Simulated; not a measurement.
**C6H14O: single points with varied inputs**

How do the results and run time of C6H14O respond when the settings are drawn wide?

Computed with an electronic-structure code, Gaussian basis. Level: the settings change from run to run.

## 1. The molecule

An earlier PBE0-D4 in a triple-zeta def2 set relaxation fixed the geometry.

21 atoms, charge 0, spin multiplicity 1.

Atoms are counted from 1 here; the program's logs count them from 0.

Bond lengths: C1–C2 1.519 Å, C1–H8 1.094 Å, C1–H9 1.092 Å, C1–H10 1.094 Å, C2–C3 1.519 Å, C2–H11 1.094 Å, C2–H12 1.096 Å, C3–C4 1.520 Å, C3–H13 1.100 Å, C3–H14 1.097 Å, C4–O5 1.420 Å, C4–C6 1.521 Å, C4–H15 1.097 Å, O5–H16 0.962 Å, C6–C7 1.518 Å, C6–H17 1.099 Å, C6–H18 1.095 Å, C7–H19 1.091 Å and more. Angles: C2–C1–H8 111.1°, C2–C1–H9 111.6°, C2–C1–H10 111.3°, H8–C1–H9 107.6°, H8–C1–H10 107.4°, H9–C1–H10 107.7°, C1–C2–C3 112.8°, C1–C2–H11 110.1°, C1–C2–H12 109.7°, C3–C2–H11 109.0°, C3–C2–H12 109.0°, H11–C2–H12 106.0°, C2–C3–C4 113.9°, C2–C3–H13 109.7°, C2–C3–H14 109.7°, C4–C3–H13 108.5°, C4–C3–H14 108.8°, H13–C3–H14 105.9° and more.

## 2. revPBE0/aug-cc-pVDZ

Set apart from the defaults: multiplicity 3, finite nuclei, a point charge of 1.00 e beside it, D3(BJ) dispersion, relativity set to none.

The input, in.yaml:

```yaml
crystal:
  periodic: [false, false, false]
  atoms:
    - {symbol: C, position_ang: [0.409818, -3.082373, -0.873222]}
    - {symbol: C, position_ang: [-0.412444, -1.824816, -0.652662]}
    - {symbol: C, position_ang: [0.395971, -0.692972, -0.042047]}
    - {symbol: C, position_ang: [-0.386814, 0.598538, 0.132578]}
    - {symbol: O, position_ang: [-0.882938, 1.075683, -1.109227]}
    - {symbol: C, position_ang: [0.422705, 1.666555, 0.852779]}
    - {symbol: C, position_ang: [-0.364606, 2.934474, 1.129034]}
    - {symbol: H, position_ang: [1.246380, -2.892022, -1.552041]}
    - {symbol: H, position_ang: [-0.191854, -3.884334, -1.307064]}
    - {symbol: H, position_ang: [0.829117, -3.453315, 0.066693]}
    - {symbol: H, position_ang: [-0.842806, -1.485734, -1.599144]}
    - {symbol: H, position_ang: [-1.262202, -2.049195, 0.002509]}
    - {symbol: H, position_ang: [1.276337, -0.486457, -0.668292]}
    - {symbol: H, position_ang: [0.788045, -1.003264, 0.933898]}
    - {symbol: H, position_ang: [-1.290478, 0.387826, 0.718191]}
    - {symbol: H, position_ang: [-0.126639, 1.270954, -1.671486]}
    - {symbol: H, position_ang: [1.309021, 1.896801, 0.245724]}
    - {symbol: H, position_ang: [0.800349, 1.245057, 1.790677]}
    - {symbol: H, position_ang: [-0.764776, 3.353427, 0.204102]}
    - {symbol: H, position_ang: [-1.210671, 2.731730, 1.791697]}
    - {symbol: H, position_ang: [0.258473, 3.693425, 1.607291]}
basis:
  gaussian: {orbitals: aug-cc-pVDZ, nuclear_model: gaussian, point_charges: [{charge: 1.00, position_ang: [4.494, 0.601, -0.720]}]}
magnetization: {spin_polarized: true, initial_magnetization: 2}
hamiltonian: {xc: {name: revPBE0}, dispersion: d3bj, pseudopotentials: {relativity: none}}
output: {forces: true}
```

The run is started by

```console
$ dft run in.yaml --threads 2 --pin off --events-out ev --progress --plain --max-ram 32768MiB --backend cuda --devices 0, --max-vram 18GiB
```

Standard output (excerpt; [...] marks lines left out):

```text
Functional definition: revPBE0
  name "revPBE0"
  cite "Zhang & Yang, Phys. Rev. Lett. 80, 890 (1998) doi:10.1103/PhysRevLett.80.890"
  cite "Adamo & Barone, J. Chem. Phys. 110, 6158 (1999) doi:10.1063/1.478522"
  cite "Perdew, Burke & Ernzerhof, Phys. Rev. Lett. 77, 3865 (1996) doi:10.1103/PhysRevLett.77.3865"
[...]
2490 factors; their error is unknown
[...]
mean field -8492.26975263 eV, -312.0851571419 hartree, gradient 2.9e-5 eV, S^2 2.004485; 4 other end points of the search recorded, 0 dependent functions left out
[...]
reference -8492.26988490 eV, -312.0851620026 hartree; 30, 28 occupied and 257, 259 virtual orbitals, 2490 factors
Total energy: -8493.24572091 eV, -312.1210233147 hartree
Atom 0 at     0.409818    -3.082373    -0.873222 Å, force     0.789836     0.321566     0.271011 eV/Å
Atom 1 at    -0.412444    -1.824816    -0.652662 Å, force    -1.137440    -0.015614    -0.068678 eV/Å
Atom 2 at     0.395971    -0.692972    -0.042047 Å, force     2.306039    -0.890827    -0.843217 eV/Å
Atom 3 at    -0.386814     0.598538     0.132578 Å, force    -3.344748     0.013884    -0.990237 eV/Å
Atom 4 at    -0.882938     1.075683    -1.109227 Å, force     0.315417    -0.577462     1.596989 eV/Å
Atom 5 at     0.422705     1.666555     0.852779 Å, force     1.896351     1.315531     0.588819 eV/Å
Atom 6 at    -0.364606     2.934474     1.129034 Å, force    -0.799555    -0.359291    -0.297466 eV/Å
Atom 7 at     1.246380    -2.892022    -1.552041 Å, force     0.107593     0.217285    -0.059616 eV/Å
Atom 8 at    -0.191854    -3.884334    -1.307064 Å, force    -0.415006    -0.054881    -0.031366 eV/Å
Atom 9 at     0.829117    -3.453315     0.066693 Å, force     0.084130    -0.146647     0.172831 eV/Å
Atom 10 at    -0.842806    -1.485734    -1.599144 Å, force    -0.140386     0.152472    -0.211169 eV/Å
Atom 11 at    -1.262202    -2.049195     0.002509 Å, force    -0.138242    -0.110964     0.032229 eV/Å
Atom 12 at     1.276337    -0.486457    -0.668292 Å, force     0.450657     0.212684     0.381489 eV/Å
Atom 13 at     0.788045    -1.003264     0.933898 Å, force     0.065397     0.302179     0.149261 eV/Å
Atom 14 at    -1.290478     0.387826     0.718191 Å, force    -0.129034     0.082970    -0.113659 eV/Å
Atom 15 at    -0.126639     1.270954    -1.671486 Å, force     0.741941     0.114787    -0.567927 eV/Å
Atom 16 at     1.309021     1.896801     0.245724 Å, force     0.143782    -0.142627    -0.056939 eV/Å
Atom 17 at     0.800349     1.245057     1.790677 Å, force    -0.086866    -0.340210    -0.042569 eV/Å
Atom 18 at    -0.764776     3.353427     0.204102 Å, force    -0.072786     0.149290    -0.145685 eV/Å
Atom 19 at    -1.210671     2.731730     1.791697 Å, force    -0.121927     0.053906     0.138294 eV/Å
Atom 20 at     0.258473     3.693425     1.607291 Å, force     0.408376    -0.067725     0.134195 eV/Å
Dipole moment:    -3.538376    -0.162781     0.674207 e Å
```

Wall time 5.5 s (1 × H100 (card shared with other runs) with 2 threads of AMD EPYC 7R13, shared host).

Largest force 3.488 eV/Å, dipole 17.32 D, ⟨S²⟩ 2.004.

## 3. SVWN5/def2-SVPD

Options: finite nuclei.

Edit in.yaml of step 2 so:

```diff
@@ -25,5 +25,4 @@
 basis:
-  gaussian: {orbitals: aug-cc-pVDZ, nuclear_model: gaussian, point_charges: [{charge: 1.00, position_ang: [4.494, 0.601, -0.720]}]}
-magnetization: {spin_polarized: true, initial_magnetization: 2}
-hamiltonian: {xc: {name: revPBE0}, dispersion: d3bj, pseudopotentials: {relativity: none}}
+  gaussian: {orbitals: def2-SVPD, nuclear_model: gaussian}
+hamiltonian: {xc: {name: SVWN5}}
 output: {forces: true}
```

The run is started by

```console
$ dft run in.yaml --threads 2 --pin off --events-out ev --progress --plain --max-ram 32768MiB --backend cpu
```

Standard output (excerpt; [...] marks lines left out):

```text
Functional definition: SVWN5
  name "SVWN5"
  cite "Dirac, Proc. Camb. Phil. Soc. 26, 376 (1930) doi:10.1017/S0305004100016108"
  cite "Slater, Phys. Rev. 81, 385 (1951) doi:10.1103/PhysRev.81.385"
  cite "Vosko, Wilk & Nusair, Can. J. Phys. 58, 1200 (1980) doi:10.1139/p80-159"
[...]
2095 factors; their error is unknown
[...]
mean field -8416.74853483 eV, -309.3098035780 hartree, gradient 3.1e-5 eV, S^2 0.000000; 0 other end points of the search recorded, 0 dependent functions left out
[...]
reference -8416.74858924 eV, -309.3098055775 hartree; 29, 29 occupied and 226, 226 virtual orbitals, 2095 factors
Total energy: -8416.74858924 eV, -309.3098055775 hartree
Atom 0 at     0.409818    -3.082373    -0.873222 Å, force    -0.408777     0.582412     0.092558 eV/Å
Atom 1 at    -0.412444    -1.824816    -0.652662 Å, force     0.807350    -0.093250     0.202916 eV/Å
[...]
Atom 11 at    -1.262202    -2.049195     0.002509 Å, force    -0.419636    -0.075911     0.323862 eV/Å
Atom 12 at     1.276337    -0.486457    -0.668292 Å, force     0.432345     0.119703    -0.306863 eV/Å
Atom 13 at     0.788045    -1.003264     0.933898 Å, force     0.204157    -0.144881     0.492029 eV/Å
Atom 14 at    -1.290478     0.387826     0.718191 Å, force    -0.476099    -0.111275     0.307046 eV/Å
Atom 15 at    -0.126639     1.270954    -1.671486 Å, force     0.530694     0.163290    -0.466541 eV/Å
Atom 16 at     1.309021     1.896801     0.245724 Å, force     0.428814     0.069815    -0.312928 eV/Å
Atom 17 at     0.800349     1.245057     1.790677 Å, force     0.196340    -0.239334     0.447146 eV/Å
Atom 18 at    -0.764776     3.353427     0.204102 Å, force    -0.209771     0.183152    -0.506004 eV/Å
Atom 19 at    -1.210671     2.731730     1.791697 Å, force    -0.414050    -0.116791     0.316979 eV/Å
Atom 20 at     0.258473     3.693425     1.607291 Å, force     0.292430     0.362479     0.223738 eV/Å
Dipole moment:     0.298414    -0.045913     0.094227 e Å
```

Wall time 4.1 s (2 threads of AMD EPYC 7R13, shared host).

Largest force 0.838 eV/Å, dipole 1.52 D.

## 4. RPBE/def2-TZVPP

Set apart from the defaults: coordinates scaled by 1.05, a point charge of 0.50 e beside it, D3(BJ) with three-body dispersion.

The input, in.yaml:

```yaml
crystal:
  periodic: [false, false, false]
  atoms:
    - {symbol: C, position_ang: [0.430309, -3.236492, -0.916883]}
    - {symbol: C, position_ang: [-0.433066, -1.916056, -0.685295]}
    - {symbol: C, position_ang: [0.415769, -0.727621, -0.044149]}
    - {symbol: C, position_ang: [-0.406154, 0.628465, 0.139207]}
    - {symbol: O, position_ang: [-0.927085, 1.129467, -1.164688]}
    - {symbol: C, position_ang: [0.443840, 1.749883, 0.895418]}
    - {symbol: C, position_ang: [-0.382836, 3.081197, 1.185486]}
    - {symbol: H, position_ang: [1.308700, -3.036623, -1.629643]}
    - {symbol: H, position_ang: [-0.201447, -4.078550, -1.372418]}
    - {symbol: H, position_ang: [0.870573, -3.625981, 0.070028]}
    - {symbol: H, position_ang: [-0.884947, -1.560021, -1.679101]}
    - {symbol: H, position_ang: [-1.325312, -2.151655, 0.002634]}
    - {symbol: H, position_ang: [1.340154, -0.510780, -0.701706]}
    - {symbol: H, position_ang: [0.827448, -1.053427, 0.980593]}
    - {symbol: H, position_ang: [-1.355002, 0.407217, 0.754100]}
    - {symbol: H, position_ang: [-0.132971, 1.334501, -1.755060]}
    - {symbol: H, position_ang: [1.374473, 1.991641, 0.258010]}
    - {symbol: H, position_ang: [0.840367, 1.307310, 1.880211]}
    - {symbol: H, position_ang: [-0.803015, 3.521098, 0.214307]}
    - {symbol: H, position_ang: [-1.271204, 2.868317, 1.881282]}
    - {symbol: H, position_ang: [0.271397, 3.878097, 1.687656]}
basis:
  gaussian: {orbitals: def2-TZVPP, point_charges: [{charge: 0.50, position_ang: [5.024, 0.141, 0.454]}]}
hamiltonian: {xc: {name: RPBE}, dispersion: d3bjatm}
```

The run is started by

```console
$ dft run in.yaml --threads 2 --pin off --events-out ev --progress --plain --max-ram 32768MiB --backend cuda --devices 0, --max-vram 18GiB
```

Standard output:

```text
Functional definition: RPBE
  name "RPBE"
  cite "Hammer, Hansen & Nørskov, Phys. Rev. B 59, 7413 (1999) doi:10.1103/PhysRevB.59.7413"
  cite "Perdew, Burke & Ernzerhof, Phys. Rev. Lett. 77, 3865 (1996) doi:10.1103/PhysRevLett.77.3865"
  parameter kappa = 0.804
  parameter beta = 0.06672455060314922
  exchange = rpbe_x(kappa = kappa, mu = beta*pi^2/3)
  correlation = pbe_c(beta = beta)
2057 factors; their error is unknown
mean field evaluation 1: about -8479.8230 eV, gradient 9.3e1 eV
mean field evaluation 2: about -8437.0155 eV, gradient 1.6e2 eV
mean field evaluation 4: about -8500.3277 eV, gradient 1.6e1 eV
mean field evaluation 8: about -8500.8322 eV, gradient 4.1e-1 eV
mean field evaluation 16: about -8500.7673 eV, gradient 3.2e-4 eV
mean field -8500.76730919 eV, -312.3974365857 hartree, gradient 2.0e-5 eV, S^2 0.000000; 0 other end points of the search recorded, 0 dependent functions left out
reference -8500.76736924 eV, -312.3974387925 hartree; 29, 29 occupied and 384, 384 virtual orbitals, 2057 factors
Total energy: -8502.56396576 eV, -312.4634624967 hartree
```

Run time: 2.8 s. Hardware: 1 × H100 (card shared with other runs) with 2 threads of AMD EPYC 7R13, shared host.

## 5. LC-wPBE/def2-TZVPD

Options: multiplicity 3, coordinates scaled by 1.05.

Edit in.yaml of step 4 so:

```diff
@@ -25,3 +25,5 @@
 basis:
-  gaussian: {orbitals: def2-TZVPP, point_charges: [{charge: 0.50, position_ang: [5.024, 0.141, 0.454]}]}
-hamiltonian: {xc: {name: RPBE}, dispersion: d3bjatm}
+  gaussian: {orbitals: def2-TZVPD}
+magnetization: {spin_polarized: true, initial_magnetization: 2}
+hamiltonian: {xc: {name: LC-wPBE}}
+output: {forces: true}
```

Same command.

Standard output (excerpt; [...] marks lines left out):

```text
Functional definition: LC-wPBE
  name "LC-wPBE"
  cite "Vydrov & Scuseria, J. Chem. Phys. 125, 234109 (2006) doi:10.1063/1.2409292"
  cite "Heyd & Scuseria, J. Chem. Phys. 120, 7274 (2004) doi:10.1063/1.1668634"
  cite "Ernzerhof & Perdew, J. Chem. Phys. 109, 3313 (1998) doi:10.1063/1.476928"
  cite "Perdew, Burke & Ernzerhof, Phys. Rev. Lett. 77, 3865 (1996) doi:10.1103/PhysRevLett.77.3865"
  parent pbe
[...]
1942 factors; their error is unknown
1027 factors; integrals over basis functions are off by at most 2.0e-5 eV
[...]
mean field -8488.47343390 eV, -311.9456450018 hartree, gradient 6.2e-5 eV, S^2 2.004873; 2 other end points of the search recorded, 0 dependent functions left out
[...]
reference -8488.47343391 eV, -311.9456450024 hartree; 30, 28 occupied and 358, 360 virtual orbitals, 1942 factors
Total energy: -8488.47343391 eV, -311.9456450024 hartree
[...]
Atom 11 at    -1.325312    -2.151655     0.002634 Å, force     1.334776     0.307902    -0.975235 eV/Å
Atom 12 at     1.340154    -0.510780    -0.701706 Å, force    -1.558166    -0.254828     0.967895 eV/Å
Atom 13 at     0.827448    -1.053427     0.980593 Å, force    -0.867325     0.695964    -1.327688 eV/Å
Atom 14 at    -1.355002     0.407217     0.754100 Å, force     1.441489     0.380837    -1.034297 eV/Å
Atom 15 at    -0.132971     1.334501    -1.755060 Å, force     2.961492     0.884005    -2.530454 eV/Å
Atom 16 at     1.374473     1.991641     0.258010 Å, force    -1.573039    -0.388776     0.894788 eV/Å
Atom 17 at     0.840367     1.307310     1.880211 Å, force    -0.860924     0.381989    -1.459502 eV/Å
Atom 18 at    -0.803015     3.521098     0.214307 Å, force     0.703353    -0.629073     1.378559 eV/Å
Atom 19 at    -1.271204     2.868317     1.881282 Å, force     1.314806     0.276929    -1.006947 eV/Å
Atom 20 at     0.271397     3.878097     1.687656 Å, force    -0.869805    -1.296898    -0.762411 eV/Å
Dipole moment:    -0.184619    -0.466132     1.155556 e Å
```

Wall time 6 s (1 × H100 (card shared with other runs) with 2 threads of AMD EPYC 7R13, shared host).

Largest force 4.899 eV/Å, dipole 6.05 D, ⟨S²⟩ 2.005.

## 6. CAM-B3LYP/STO-3G

Options: a point charge of 2.00 e beside it, D3(BJ) with three-body dispersion.

The input, in.yaml:

```yaml
crystal:
  periodic: [false, false, false]
  atoms:
    - {symbol: C, position_ang: [0.409818, -3.082373, -0.873222]}
    - {symbol: C, position_ang: [-0.412444, -1.824816, -0.652662]}
    - {symbol: C, position_ang: [0.395971, -0.692972, -0.042047]}
    - {symbol: C, position_ang: [-0.386814, 0.598538, 0.132578]}
    - {symbol: O, position_ang: [-0.882938, 1.075683, -1.109227]}
    - {symbol: C, position_ang: [0.422705, 1.666555, 0.852779]}
    - {symbol: C, position_ang: [-0.364606, 2.934474, 1.129034]}
    - {symbol: H, position_ang: [1.246380, -2.892022, -1.552041]}
    - {symbol: H, position_ang: [-0.191854, -3.884334, -1.307064]}
    - {symbol: H, position_ang: [0.829117, -3.453315, 0.066693]}
    - {symbol: H, position_ang: [-0.842806, -1.485734, -1.599144]}
    - {symbol: H, position_ang: [-1.262202, -2.049195, 0.002509]}
    - {symbol: H, position_ang: [1.276337, -0.486457, -0.668292]}
    - {symbol: H, position_ang: [0.788045, -1.003264, 0.933898]}
    - {symbol: H, position_ang: [-1.290478, 0.387826, 0.718191]}
    - {symbol: H, position_ang: [-0.126639, 1.270954, -1.671486]}
    - {symbol: H, position_ang: [1.309021, 1.896801, 0.245724]}
    - {symbol: H, position_ang: [0.800349, 1.245057, 1.790677]}
    - {symbol: H, position_ang: [-0.764776, 3.353427, 0.204102]}
    - {symbol: H, position_ang: [-1.210671, 2.731730, 1.791697]}
    - {symbol: H, position_ang: [0.258473, 3.693425, 1.607291]}
basis:
  gaussian: {orbitals: STO-3G, point_charges: [{charge: 2.00, position_ang: [3.863, -0.454, 0.336]}]}
hamiltonian: {xc: {name: CAM-B3LYP}, dispersion: d3bjatm}
output: {forces: true}
```

The run is started by

```console
$ dft run in.yaml --threads 2 --pin off --events-out ev --progress --plain --max-ram 32768MiB --backend cpu
```

Standard output (excerpt; [...] marks lines left out):

```text
Functional definition: CAM-B3LYP
  name "CAM-B3LYP"
  cite "Yanai, Tew & Handy, Chem. Phys. Lett. 393, 51 (2004) doi:10.1016/j.cplett.2004.06.011"
  cite "Iikura, Tsuneda, Yanai & Hirao, J. Chem. Phys. 115, 3540 (2001) doi:10.1063/1.1383587"
  cite "Becke, Phys. Rev. A 38, 3098 (1988) doi:10.1103/PhysRevA.38.3098"
  cite "Lee, Yang & Parr, Phys. Rev. B 37, 785 (1988) doi:10.1103/PhysRevB.37.785"
  cite "Vosko, Wilk & Nusair, Can. J. Phys. 58, 1200 (1980) doi:10.1139/p80-159"
[...]
  # Exact exchange under (alpha + beta erf(omega r))/r, Becke's under what is left of 1/r.
[...]
701 factors; integrals over basis functions are off by at most 4.0e-5 eV
280 factors; integrals over basis functions are off by at most 2.8e-6 eV
[...]
mean field -8387.44515072 eV, -308.2329240743 hartree, gradient 6.8e-5 eV, S^2 0.000000; 0 other end points of the search recorded, 0 dependent functions left out
[...]
Atom 11 at    -1.262202    -2.049195     0.002509 Å, force    -0.063672    -0.006895     0.155307 eV/Å
Atom 12 at     1.276337    -0.486457    -0.668292 Å, force     0.324577     0.086712    -0.358056 eV/Å
Atom 13 at     0.788045    -1.003264     0.933898 Å, force    -0.006957    -0.191829     0.349419 eV/Å
Atom 14 at    -1.290478     0.387826     0.718191 Å, force    -0.262518    -0.172613     0.326634 eV/Å
Atom 15 at    -0.126639     1.270954    -1.671486 Å, force     3.022765     0.637651    -1.650953 eV/Å
Atom 16 at     1.309021     1.896801     0.245724 Å, force     0.166861     0.200491    -0.219931 eV/Å
Atom 17 at     0.800349     1.245057     1.790677 Å, force    -0.005105    -0.012646     0.368926 eV/Å
Atom 18 at    -0.764776     3.353427     0.204102 Å, force    -0.065027     0.015221    -0.259974 eV/Å
Atom 19 at    -1.210671     2.731730     1.791697 Å, force    -0.085373    -0.113568     0.082242 eV/Å
Atom 20 at     0.258473     3.693425     1.607291 Å, force     0.168009     0.107237     0.072481 eV/Å
Dipole moment:    -0.145002     0.010919     0.029331 e Å
```

Wall time 2 s (2 threads of AMD EPYC 7R13, shared host).

Largest force 4.074 eV/Å, dipole 0.71 D.

## 7. r2SCAN50/def2-SVP

Set apart from the defaults: unrestricted orbitals, finite nuclei, high accuracy.

Edit in.yaml of step 6 so:

```diff
@@ -25,4 +25,6 @@
 basis:
-  gaussian: {orbitals: STO-3G, point_charges: [{charge: 2.00, position_ang: [3.863, -0.454, 0.336]}]}
-hamiltonian: {xc: {name: CAM-B3LYP}, dispersion: d3bjatm}
+  gaussian: {orbitals: def2-SVP, nuclear_model: gaussian}
+magnetization: {spin_polarized: true, initial_magnetization: 0}
+hamiltonian: {xc: {name: r2SCAN50}}
+accuracy: high
 output: {forces: true}
```

The command is unchanged.

Standard output (excerpt; [...] marks lines left out):

```text
Functional definition: r2SCAN50
  name "r2SCAN50"
  cite "Bursch, Neugebauer, Ehlert & Grimme, J. Chem. Phys. 156, 134105 (2022) doi:10.1063/5.0086040"
  cite "Furness, Kaplan, Ning, Perdew & Sun, J. Phys. Chem. Lett. 11, 8208 (2020) doi:10.1021/acs.jpclett.0c02405"
  cite "Furness, Kaplan, Ning, Perdew & Sun, J. Phys. Chem. Lett. 11, 9248 (2020) doi:10.1021/acs.jpclett.0c03077"
  parent r2scan
[...]
4316 factors; integrals over basis functions are off by at most 2.2e-8 eV
[...]
mean field -8485.35669764 eV, -311.8311070571 hartree, gradient 8.9e-8 eV, S^2 0.000000; 0 other end points of the search recorded, 0 dependent functions left out
[...]
reference -8485.35669909 eV, -311.8311071101 hartree; 29, 29 occupied and 139, 139 virtual orbitals, 4316 factors
Total energy: -8485.35669909 eV, -311.8311071101 hartree
[...]
Atom 11 at    -1.262202    -2.049195     0.002509 Å, force     0.035537     0.018226    -0.037992 eV/Å
Atom 12 at     1.276337    -0.486457    -0.668292 Å, force    -0.042912    -0.007073     0.034394 eV/Å
Atom 13 at     0.788045    -1.003264     0.933898 Å, force    -0.017551     0.019646    -0.057123 eV/Å
Atom 14 at    -1.290478     0.387826     0.718191 Å, force     0.087295    -0.000544    -0.010529 eV/Å
Atom 15 at    -0.126639     1.270954    -1.671486 Å, force    -0.413942    -0.110950     0.322115 eV/Å
Atom 16 at     1.309021     1.896801     0.245724 Å, force    -0.040176    -0.015316     0.032250 eV/Å
Atom 17 at     0.800349     1.245057     1.790677 Å, force    -0.014913     0.023878    -0.054325 eV/Å
Atom 18 at    -0.764776     3.353427     0.204102 Å, force     0.013685    -0.049164     0.019340 eV/Å
Atom 19 at    -1.210671     2.731730     1.791697 Å, force     0.035762     0.007208    -0.035508 eV/Å
Atom 20 at     0.258473     3.693425     1.607291 Å, force    -0.024534    -0.031047    -0.017102 eV/Å
Dipole moment:     0.314621    -0.037489     0.076656 e Å
```

Wall time 38 s (2 threads of AMD EPYC 7R13, shared host); peak memory 1.6 GiB.

Largest force 0.795 eV/Å, dipole 1.57 D, ⟨S²⟩ 0.000.

(Continued in part 2 of 2.)
